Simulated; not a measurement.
**C₂H (doublet): wB97M-V, HSE06, B2PLYP, RPA-PBE over a scan of the distance C1–C2, cc-pVDZ**

How well do these functionals follow the top wave-function level for C₂H (doublet) over a scan of the distance C1–C2?

Computed with an electronic-structure code, Gaussian basis. Level: cc-pVDZ, all electrons in the functionals, frozen cores in the correlation of double hybrids and RPA.

Plan: wB97M-V, HSE06, B2PLYP, RPA-PBE, at 1.093 Å; 1.200 Å; 1.320 Å; 1.617 Å; 2.187 Å; 3.181 Å.

2 further runs of the same task are left out: 2 for a known fault of the program.

## (1) The geometry

The geometry derives from a PBE0/def2-TZVP stationary point (not a proven minimum). One bond is set to the value named and the two fragments are kept rigid.

3 atoms, charge 0, spin multiplicity 2.

Atoms are counted from 1 here; the program's logs count them from 0.

Bond lengths: C1–C2 1.200 Å, C1–H3 1.066 Å. Angles: C2–C1–H3 180.0°.

Coordinates:

```
C     0.0000    0.0000    0.0447
C     0.0000    0.0000   -1.1555
H     0.0000    0.0000    1.1107
```

No dispersion term is added; wB97M-V holds VV10 nonlocal correlation. HSE06 is the plane-wave form.

The geometry shown and the zero of energy belong to the point 1.200 Å. The yardstick, RCCSDTQ, and other wave-function levels (R restricted, U unrestricted, valence and pair active spaces) come from earlier runs.

## (2) wB97M-V, 1.093 Å

Input file in.yaml:

```yaml
crystal:
  periodic: [false, false, false]
  atoms:
    - {symbol: C, position_ang: [0.000000, 0.000000, 0.008994]}
    - {symbol: C, position_ang: [0.000000, 0.000000, -1.084006]}
    - {symbol: H, position_ang: [0.000000, 0.000000, 1.075011]}
basis:
  gaussian: {orbitals: cc-pVDZ}
magnetization: {spin_polarized: true, initial_magnetization: 1}
hamiltonian: {xc: {name: wB97M-V}}
output: {orbitals: {seedname: orbitals}}
```

Started as:

```sh
> dft run in.yaml --threads 1 --pin off --events-out ev --progress --plain --max-ram 8192MiB --backend cpu
```

Log (excerpt; [...] marks lines left out):

```text
Functional definition: wB97M-V
  name "wB97M-V"
  cite "Mardirossian & Head-Gordon, J. Chem. Phys. 144, 214110 (2016) doi:10.1063/1.4952647"
  cite "Becke, J. Chem. Phys. 107, 8554 (1997) doi:10.1063/1.475007"
  cite "Vydrov & Van Voorhis, J. Chem. Phys. 133, 244103 (2010) doi:10.1063/1.3521275"
  # Of w^i u^j: cxij and so on, Table III.
[...]
  gx(w, u) = 1 - cx + cx01*u + cx10*w
  gss(w, u) = css00 + css04*u^4 + css10*w + css20*w^2 + css43*w^4*u^3
  gos(w, u) = cos00 + cos10*w + (cos20 + cos21*u)*w^2 + (cos60 + cos61*u)*w^6
[...]
      + integral(e_c_pw_mod_opposite_spin*gos(b97_w_opposite, b97_u_opposite)) + vv10(b, c)
310 factors; integrals over basis functions are off by at most 1.1e-3 eV
98 factors; integrals over basis functions are off by at most 2.5e-5 eV
[...]
mean field -2082.81069445 eV, -76.5418812413 hartree, gradient 2.9e-5 eV, S^2 0.764605; 1 other end points of the search recorded, 0 dependent functions left out
reference -2082.81071640 eV, -76.5418820477 hartree; 7, 6 occupied and 26, 27 virtual orbitals, 310 factors
Total energy: -2082.81071640 eV, -76.5418820477 hartree
```

It took 1.6 s on 1 thread of AMD EPYC 7R13, shared host.

From the report: ⟨S²⟩ of the determinant 0.765 (pure doublet: 0.75).

## (3) wB97M-V, 1.200 Å

Input file in.yaml:

```yaml
crystal:
  periodic: [false, false, false]
  atoms:
    - {symbol: C, position_ang: [0.000000, 0.000000, 0.044733]}
    - {symbol: C, position_ang: [0.000000, 0.000000, -1.155483]}
    - {symbol: H, position_ang: [0.000000, 0.000000, 1.110750]}
basis:
  gaussian: {orbitals: cc-pVDZ}
magnetization: {spin_polarized: true, initial_magnetization: 1}
hamiltonian: {xc: {name: wB97M-V}}
output: {forces: true, orbitals: {seedname: orbitals}}
```

Launched as before.

Log:

```text
Functional definition: wB97M-V
  name "wB97M-V"
  cite "Mardirossian & Head-Gordon, J. Chem. Phys. 144, 214110 (2016) doi:10.1063/1.4952647"
  cite "Becke, J. Chem. Phys. 107, 8554 (1997) doi:10.1063/1.475007"
  cite "Vydrov & Van Voorhis, J. Chem. Phys. 133, 244103 (2010) doi:10.1063/1.3521275"
  # Of w^i u^j: cxij and so on, Table III.
  parameter omega = 0.3/bohr
  parameter cx = 0.15
  parameter cx01 = 1.007
  parameter cx10 = 0.259
  parameter css00 = 0.443
  parameter css04 = -1.437
  parameter css10 = -4.535
  parameter css20 = -3.390
  parameter css43 = 4.278
  parameter cos00 = 1.000
  parameter cos10 = 1.358
  parameter cos20 = 2.924
  parameter cos21 = -8.812
  parameter cos60 = -1.390
  parameter cos61 = 9.142
  parameter b = 6.0
  parameter c = 0.01
  gx(w, u) = 1 - cx + cx01*u + cx10*w
  gss(w, u) = css00 + css04*u^4 + css10*w + css20*w^2 + css43*w^4*u^3
  gos(w, u) = cos00 + cos10*w + (cos20 + cos21*u)*w^2 + (cos60 + cos61*u)*w^6
  exchange = spin_sum(e_x_unif_sr(omega)*gx(b97_w, b97_u_x)) + cx*exact_x_sr(omega) + exact_x_lr(omega)
  correlation = spin_sum(e_c_pw_mod_same_spin*gss(b97_w, b97_u_same))
      + integral(e_c_pw_mod_opposite_spin*gos(b97_w_opposite, b97_u_opposite)) + vv10(b, c)
310 factors; integrals over basis functions are off by at most 1.3e-3 eV
98 factors; integrals over basis functions are off by at most 2.8e-5 eV
mean field evaluation 1: about -2082.3222 eV, gradient 1.6e1 eV
mean field evaluation 2: about -2082.9534 eV, gradient 1.3e1 eV
mean field evaluation 4: about -2083.7292 eV, gradient 9.7e-1 eV
mean field evaluation 8: about -2083.7573 eV, gradient 7.0e-2 eV
mean field evaluation 16: about -2083.7576 eV, gradient 4.5e-5 eV
mean field -2083.75755915 eV, -76.5766778771 hartree, gradient 2.4e-5 eV, S^2 0.775378; 1 other end points of the search recorded, 0 dependent functions left out
the calculation of the forces begins
reference -2083.75758111 eV, -76.5766786843 hartree; 7, 6 occupied and 26, 27 virtual orbitals, 310 factors
Total energy: -2083.75758111 eV, -76.5766786843 hartree
Atom 0 at     0.000000     0.000000     0.044733 Å, force     0.000000     0.000000     1.008002 eV/Å
Atom 1 at     0.000000     0.000000    -1.155483 Å, force    -0.000000     0.000000    -1.298655 eV/Å
Atom 2 at     0.000000     0.000000     1.110750 Å, force    -0.000000    -0.000000     0.290654 eV/Å
Dipole moment:    -0.000000     0.000000     0.154742 e Å
```

Run time: 2.2 s. Hardware: 1 thread of AMD EPYC 7R13, shared host.

From the report: ⟨S²⟩ of the determinant 0.775 (pure doublet: 0.75).

## (4) wB97M-V, 1.320 Å

Input file in.yaml:

```yaml
crystal:
  periodic: [false, false, false]
  atoms:
    - {symbol: C, position_ang: [0.000000, 0.000000, 0.084661]}
    - {symbol: C, position_ang: [0.000000, 0.000000, -1.235339]}
    - {symbol: H, position_ang: [0.000000, 0.000000, 1.150678]}
basis:
  gaussian: {orbitals: cc-pVDZ}
magnetization: {spin_polarized: true, initial_magnetization: 1}
hamiltonian: {xc: {name: wB97M-V}}
output: {orbitals: {seedname: orbitals}}
```

Same command.

Log (excerpt; [...] marks lines left out):

```text
Functional definition: wB97M-V
  name "wB97M-V"
  cite "Mardirossian & Head-Gordon, J. Chem. Phys. 144, 214110 (2016) doi:10.1063/1.4952647"
  cite "Becke, J. Chem. Phys. 107, 8554 (1997) doi:10.1063/1.475007"
  cite "Vydrov & Van Voorhis, J. Chem. Phys. 133, 244103 (2010) doi:10.1063/1.3521275"
  # Of w^i u^j: cxij and so on, Table III.
[...]
  gx(w, u) = 1 - cx + cx01*u + cx10*w
[...]
312 factors; integrals over basis functions are off by at most 3.9e-4 eV
98 factors; integrals over basis functions are off by at most 3.0e-5 eV
[...]
mean field -2083.64624067 eV, -76.5725869986 hartree, gradient 1.7e-6 eV, S^2 0.751871; 1 other end points of the search recorded, 0 dependent functions left out
reference -2083.64626281 eV, -76.5725878122 hartree; 7, 6 occupied and 26, 27 virtual orbitals, 312 factors
Total energy: -2083.64626281 eV, -76.5725878122 hartree
```

Wall time 1.8 s (1 thread of AMD EPYC 7R13, shared host).

From the report: ⟨S²⟩ of the determinant 0.752 (pure doublet: 0.75).

From 1.200 Å: +2.6 kcal/mol.

## (5) wB97M-V, 1.617 Å

Input file in.yaml:

```yaml
crystal:
  periodic: [false, false, false]
  atoms:
    - {symbol: C, position_ang: [0.000000, 0.000000, 0.183661]}
    - {symbol: C, position_ang: [0.000000, 0.000000, -1.433339]}
    - {symbol: H, position_ang: [0.000000, 0.000000, 1.249678]}
basis:
  gaussian: {orbitals: cc-pVDZ}
magnetization: {spin_polarized: true, initial_magnetization: 1}
hamiltonian: {xc: {name: wB97M-V}}
output: {forces: true, orbitals: {seedname: orbitals}}
```

Same command.

Log:

```text
Functional definition: wB97M-V
  name "wB97M-V"
  cite "Mardirossian & Head-Gordon, J. Chem. Phys. 144, 214110 (2016) doi:10.1063/1.4952647"
  cite "Becke, J. Chem. Phys. 107, 8554 (1997) doi:10.1063/1.475007"
  cite "Vydrov & Van Voorhis, J. Chem. Phys. 133, 244103 (2010) doi:10.1063/1.3521275"
  # Of w^i u^j: cxij and so on, Table III.
  parameter omega = 0.3/bohr
  parameter cx = 0.15
  parameter cx01 = 1.007
  parameter cx10 = 0.259
  parameter css00 = 0.443
  parameter css04 = -1.437
  parameter css10 = -4.535
  parameter css20 = -3.390
  parameter css43 = 4.278
  parameter cos00 = 1.000
  parameter cos10 = 1.358
  parameter cos20 = 2.924
  parameter cos21 = -8.812
  parameter cos60 = -1.390
  parameter cos61 = 9.142
  parameter b = 6.0
  parameter c = 0.01
  gx(w, u) = 1 - cx + cx01*u + cx10*w
  gss(w, u) = css00 + css04*u^4 + css10*w + css20*w^2 + css43*w^4*u^3
  gos(w, u) = cos00 + cos10*w + (cos20 + cos21*u)*w^2 + (cos60 + cos61*u)*w^6
  exchange = spin_sum(e_x_unif_sr(omega)*gx(b97_w, b97_u_x)) + cx*exact_x_sr(omega) + exact_x_lr(omega)
  correlation = spin_sum(e_c_pw_mod_same_spin*gss(b97_w, b97_u_same))
      + integral(e_c_pw_mod_opposite_spin*gos(b97_w_opposite, b97_u_opposite)) + vv10(b, c)
310 factors; integrals over basis functions are off by at most 1.2e-3 eV
98 factors; integrals over basis functions are off by at most 3.1e-5 eV
mean field evaluation 1: about -2081.1290 eV, gradient 7.2e0 eV
mean field evaluation 2: about -2081.1649 eV, gradient 7.3e0 eV
mean field evaluation 4: about -2081.4578 eV, gradient 3.8e-1 eV
mean field evaluation 8: about -2081.4667 eV, gradient 1.1e-1 eV
mean field evaluation 16: about -2081.4713 eV, gradient 5.5e-3 eV
mean field evaluation 32: about -2081.4335 eV, gradient 4.8e-1 eV
mean field -2081.47125276 eV, -76.4926576669 hartree, gradient 7.7e-6 eV, S^2 0.775745; 2 other end points of the search recorded, 0 dependent functions left out
the calculation of the forces begins
reference -2081.47127530 eV, -76.4926584954 hartree; 7, 6 occupied and 26, 27 virtual orbitals, 310 factors
Total energy: -2081.47127530 eV, -76.4926584954 hartree
Atom 0 at     0.000000     0.000000     0.183661 Å, force     0.000000    -0.000000   -10.828233 eV/Å
Atom 1 at     0.000000     0.000000    -1.433339 Å, force    -0.000000     0.000000     9.884899 eV/Å
Atom 2 at     0.000000     0.000000     1.249678 Å, force    -0.000000     0.000000     0.943333 eV/Å
Dipole moment:     0.000000     0.000000     0.429978 e Å
```

Run time: 2.6 s. Hardware: 1 thread of AMD EPYC 7R13, shared host.

From the report: ⟨S²⟩ of the determinant 0.776 (pure doublet: 0.75).

From 1.200 Å: +52.7 kcal/mol.

## (6) wB97M-V, 2.187 Å

Input file in.yaml:

```yaml
crystal:
  periodic: [false, false, false]
  atoms:
    - {symbol: C, position_ang: [0.000000, 0.000000, 0.373661]}
    - {symbol: C, position_ang: [0.000000, 0.000000, -1.813339]}
    - {symbol: H, position_ang: [0.000000, 0.000000, 1.439678]}
basis:
  gaussian: {orbitals: cc-pVDZ}
magnetization: {spin_polarized: true, initial_magnetization: 1}
hamiltonian: {xc: {name: wB97M-V}}
output: {orbitals: {seedname: orbitals}}
```

Launched as before.

Log (excerpt; [...] marks lines left out):

```text
Functional definition: wB97M-V
  name "wB97M-V"
  cite "Mardirossian & Head-Gordon, J. Chem. Phys. 144, 214110 (2016) doi:10.1063/1.4952647"
  cite "Becke, J. Chem. Phys. 107, 8554 (1997) doi:10.1063/1.475007"
  cite "Vydrov & Van Voorhis, J. Chem. Phys. 133, 244103 (2010) doi:10.1063/1.3521275"
  # Of w^i u^j: cxij and so on, Table III.
[...]
  gx(w, u) = 1 - cx + cx01*u + cx10*w
[...]
310 factors; integrals over basis functions are off by at most 1.1e-3 eV
98 factors; integrals over basis functions are off by at most 4.5e-5 eV
[...]
mean field -2077.37709548 eV, -76.3422001619 hartree, gradient 1.7e-5 eV, S^2 1.742435; 4 other end points of the search recorded, 0 dependent functions left out
reference -2077.37711877 eV, -76.3422010181 hartree; 7, 6 occupied and 26, 27 virtual orbitals, 310 factors
Total energy: -2077.37711877 eV, -76.3422010181 hartree
```

It took 4 s on 1 thread of AMD EPYC 7R13, shared host.

From the report: ⟨S²⟩ of the determinant 1.742 (pure doublet: 0.75). The determinant is far from a pure spin state, so its energy mixes those of several spin states (harmless only where they are near-degenerate, as at dissociation).

From 1.200 Å: +147.1 kcal/mol.

## (7) wB97M-V, 3.181 Å

Input file in.yaml:

```yaml
crystal:
  periodic: [false, false, false]
  atoms:
    - {symbol: C, position_ang: [0.000000, 0.000000, 0.704994]}
    - {symbol: C, position_ang: [0.000000, 0.000000, -2.476006]}
    - {symbol: H, position_ang: [0.000000, 0.000000, 1.771011]}
basis:
  gaussian: {orbitals: cc-pVDZ}
magnetization: {spin_polarized: true, initial_magnetization: 1}
hamiltonian: {xc: {name: wB97M-V}}
output: {orbitals: {seedname: orbitals}}
```

Same command.

Log (excerpt; [...] marks lines left out):

```text
Functional definition: wB97M-V
  name "wB97M-V"
  cite "Mardirossian & Head-Gordon, J. Chem. Phys. 144, 214110 (2016) doi:10.1063/1.4952647"
  cite "Becke, J. Chem. Phys. 107, 8554 (1997) doi:10.1063/1.475007"
  cite "Vydrov & Van Voorhis, J. Chem. Phys. 133, 244103 (2010) doi:10.1063/1.3521275"
  # Of w^i u^j: cxij and so on, Table III.
[...]
  gx(w, u) = 1 - cx + cx01*u + cx10*w
[...]
310 factors; integrals over basis functions are off by at most 7.3e-4 eV
98 factors; integrals over basis functions are off by at most 5.3e-5 eV
[...]
mean field -2076.29943621 eV, -76.3025969145 hartree, gradient 3.3e-6 eV, S^2 1.750995; 10 other end points of the search recorded, 0 dependent functions left out
reference -2076.29946205 eV, -76.3025978641 hartree; 7, 6 occupied and 26, 27 virtual orbitals, 310 factors
Total energy: -2076.29946205 eV, -76.3025978641 hartree
```

Wall time 11 s (1 thread of AMD EPYC 7R13, shared host).

From the report: ⟨S²⟩ of the determinant 1.751 (pure doublet: 0.75). The determinant is far from a pure spin state, so its energy mixes those of several spin states (harmless only where they are near-degenerate, as at dissociation).

From 1.200 Å: +172.0 kcal/mol.

## (8) HSE06, 1.093 Å

Input file in.yaml:

```yaml
crystal:
  periodic: [false, false, false]
  atoms:
    - {symbol: C, position_ang: [0.000000, 0.000000, 0.008994]}
    - {symbol: C, position_ang: [0.000000, 0.000000, -1.084006]}
    - {symbol: H, position_ang: [0.000000, 0.000000, 1.075011]}
basis:
  gaussian: {orbitals: cc-pVDZ}
magnetization: {spin_polarized: true, initial_magnetization: 1}
hamiltonian: {xc: {name: HSE06}}
```

Same command.

Log (excerpt; [...] marks lines left out):

```text
Functional definition: HSE06
  name "HSE06"
  cite "Heyd, Scuseria & Ernzerhof, J. Chem. Phys. 118, 8207 (2003) doi:10.1063/1.1564060"
  cite "Krukau, Vydrov, Izmaylov & Scuseria, J. Chem. Phys. 125, 224106 (2006) doi:10.1063/1.2404663"
  cite "Heyd & Scuseria, J. Chem. Phys. 120, 7274 (2004) doi:10.1063/1.1668634"
  cite "Ernzerhof & Perdew, J. Chem. Phys. 109, 3313 (1998) doi:10.1063/1.476928"
[...]
310 factors; integrals over basis functions are off by at most 1.1e-3 eV
32 factors; integrals over basis functions are off by at most 2.1e-6 eV
[...]
mean field -2080.92582319 eV, -76.4726134999 hartree, gradient 5.3e-5 eV, S^2 0.769680; 1 other end points of the search recorded, 0 dependent functions left out
reference -2080.92584266 eV, -76.4726142157 hartree; 7, 6 occupied and 26, 27 virtual orbitals, 310 factors
Total energy: -2080.92584266 eV, -76.4726142157 hartree
```

Wall time 0.76 s (1 thread of AMD EPYC 7R13, shared host).

From the report: ⟨S²⟩ of the determinant 0.770 (pure doublet: 0.75).

## (9) HSE06, 1.200 Å

Input file in.yaml:

```yaml
crystal:
  periodic: [false, false, false]
  atoms:
    - {symbol: C, position_ang: [0.000000, 0.000000, 0.044733]}
    - {symbol: C, position_ang: [0.000000, 0.000000, -1.155483]}
    - {symbol: H, position_ang: [0.000000, 0.000000, 1.110750]}
basis:
  gaussian: {orbitals: cc-pVDZ}
magnetization: {spin_polarized: true, initial_magnetization: 1}
hamiltonian: {xc: {name: HSE06}}
```

The command is unchanged.

Log (excerpt; [...] marks lines left out):

```text
Functional definition: HSE06
  name "HSE06"
  cite "Heyd, Scuseria & Ernzerhof, J. Chem. Phys. 118, 8207 (2003) doi:10.1063/1.1564060"
  cite "Krukau, Vydrov, Izmaylov & Scuseria, J. Chem. Phys. 125, 224106 (2006) doi:10.1063/1.2404663"
  cite "Heyd & Scuseria, J. Chem. Phys. 120, 7274 (2004) doi:10.1063/1.1668634"
  cite "Ernzerhof & Perdew, J. Chem. Phys. 109, 3313 (1998) doi:10.1063/1.476928"
[...]
310 factors; integrals over basis functions are off by at most 1.3e-3 eV
32 factors; integrals over basis functions are off by at most 2.1e-6 eV
[...]
mean field -2081.88322881 eV, -76.5077975077 hartree, gradient 5.7e-6 eV, S^2 0.786290; 1 other end points of the search recorded, 0 dependent functions left out
reference -2081.88324841 eV, -76.5077982280 hartree; 7, 6 occupied and 26, 27 virtual orbitals, 310 factors
Total energy: -2081.88324841 eV, -76.5077982280 hartree
```

Wall time 0.7 s (1 thread of AMD EPYC 7R13, shared host).

From the report: ⟨S²⟩ of the determinant 0.786 (pure doublet: 0.75).

## (10) HSE06, 1.320 Å

Input file in.yaml:

```yaml
crystal:
  periodic: [false, false, false]
  atoms:
    - {symbol: C, position_ang: [0.000000, 0.000000, 0.084661]}
    - {symbol: C, position_ang: [0.000000, 0.000000, -1.235339]}
    - {symbol: H, position_ang: [0.000000, 0.000000, 1.150678]}
basis:
  gaussian: {orbitals: cc-pVDZ}
magnetization: {spin_polarized: true, initial_magnetization: 1}
hamiltonian: {xc: {name: HSE06}}
```

The command is unchanged.

Log (excerpt; [...] marks lines left out):

```text
Functional definition: HSE06
  name "HSE06"
  cite "Heyd, Scuseria & Ernzerhof, J. Chem. Phys. 118, 8207 (2003) doi:10.1063/1.1564060"
  cite "Krukau, Vydrov, Izmaylov & Scuseria, J. Chem. Phys. 125, 224106 (2006) doi:10.1063/1.2404663"
  cite "Heyd & Scuseria, J. Chem. Phys. 120, 7274 (2004) doi:10.1063/1.1668634"
  cite "Ernzerhof & Perdew, J. Chem. Phys. 109, 3313 (1998) doi:10.1063/1.476928"
[...]
312 factors; integrals over basis functions are off by at most 3.9e-4 eV
32 factors; integrals over basis functions are off by at most 2.1e-6 eV
[...]
mean field -2081.59129648 eV, -76.4970691923 hartree, gradient 3.3e-6 eV, S^2 0.757530; 4 other end points of the search recorded, 0 dependent functions left out
reference -2081.59131558 eV, -76.4970698943 hartree; 7, 6 occupied and 26, 27 virtual orbitals, 312 factors
Total energy: -2081.59131558 eV, -76.4970698943 hartree
```

Run time: 2 s. Hardware: 1 thread of AMD EPYC 7R13, shared host.

From the report: ⟨S²⟩ of the determinant 0.758 (pure doublet: 0.75).

From 1.200 Å: +6.7 kcal/mol.

## (11) HSE06, 1.617 Å

Input file in.yaml:

```yaml
crystal:
  periodic: [false, false, false]
  atoms:
    - {symbol: C, position_ang: [0.000000, 0.000000, 0.183661]}
    - {symbol: C, position_ang: [0.000000, 0.000000, -1.433339]}
    - {symbol: H, position_ang: [0.000000, 0.000000, 1.249678]}
basis:
  gaussian: {orbitals: cc-pVDZ}
magnetization: {spin_polarized: true, initial_magnetization: 1}
hamiltonian: {xc: {name: HSE06}}
```

Launched as before.

Log (excerpt; [...] marks lines left out):

```text
Functional definition: HSE06
  name "HSE06"
  cite "Heyd, Scuseria & Ernzerhof, J. Chem. Phys. 118, 8207 (2003) doi:10.1063/1.1564060"
  cite "Krukau, Vydrov, Izmaylov & Scuseria, J. Chem. Phys. 125, 224106 (2006) doi:10.1063/1.2404663"
  cite "Heyd & Scuseria, J. Chem. Phys. 120, 7274 (2004) doi:10.1063/1.1668634"
  cite "Ernzerhof & Perdew, J. Chem. Phys. 109, 3313 (1998) doi:10.1063/1.476928"
[...]
310 factors; integrals over basis functions are off by at most 1.2e-3 eV
33 factors; integrals over basis functions are off by at most 2.1e-6 eV
[...]
mean field -2079.50691303 eV, -76.4204695133 hartree, gradient 1.8e-5 eV, S^2 0.834796; 3 other end points of the search recorded, 0 dependent functions left out
reference -2079.50693273 eV, -76.4204702375 hartree; 7, 6 occupied and 26, 27 virtual orbitals, 310 factors
Total energy: -2079.50693273 eV, -76.4204702375 hartree
```

Run time: 1 s. Hardware: 1 thread of AMD EPYC 7R13, shared host.

From the report: ⟨S²⟩ of the determinant 0.835 (pure doublet: 0.75).

From 1.200 Å: +54.8 kcal/mol.

## (12) HSE06, 2.187 Å

Input file in.yaml:

```yaml
crystal:
  periodic: [false, false, false]
  atoms:
    - {symbol: C, position_ang: [0.000000, 0.000000, 0.373661]}
    - {symbol: C, position_ang: [0.000000, 0.000000, -1.813339]}
    - {symbol: H, position_ang: [0.000000, 0.000000, 1.439678]}
basis:
  gaussian: {orbitals: cc-pVDZ}
magnetization: {spin_polarized: true, initial_magnetization: 1}
hamiltonian: {xc: {name: HSE06}}
```

The command is unchanged.

Log (excerpt; [...] marks lines left out):

```text
Functional definition: HSE06
  name "HSE06"
  cite "Heyd, Scuseria & Ernzerhof, J. Chem. Phys. 118, 8207 (2003) doi:10.1063/1.1564060"
  cite "Krukau, Vydrov, Izmaylov & Scuseria, J. Chem. Phys. 125, 224106 (2006) doi:10.1063/1.2404663"
  cite "Heyd & Scuseria, J. Chem. Phys. 120, 7274 (2004) doi:10.1063/1.1668634"
  cite "Ernzerhof & Perdew, J. Chem. Phys. 109, 3313 (1998) doi:10.1063/1.476928"
[...]
310 factors; integrals over basis functions are off by at most 1.1e-3 eV
33 factors; integrals over basis functions are off by at most 2.1e-6 eV
[...]
mean field -2075.63302270 eV, -76.2781066696 hartree, gradient 1.5e-5 eV, S^2 1.736883; 9 other end points of the search recorded, 0 dependent functions left out
reference -2075.63304479 eV, -76.2781074814 hartree; 7, 6 occupied and 26, 27 virtual orbitals, 310 factors
Total energy: -2075.63304479 eV, -76.2781074814 hartree
```

Wall time 2.4 s (1 thread of AMD EPYC 7R13, shared host).

From the report: ⟨S²⟩ of the determinant 1.737 (pure doublet: 0.75). The determinant is far from a pure spin state, so its energy mixes those of several spin states (harmless only where they are near-degenerate, as at dissociation).

From 1.200 Å: +144.1 kcal/mol.

(Continued in part 2 of 2.)
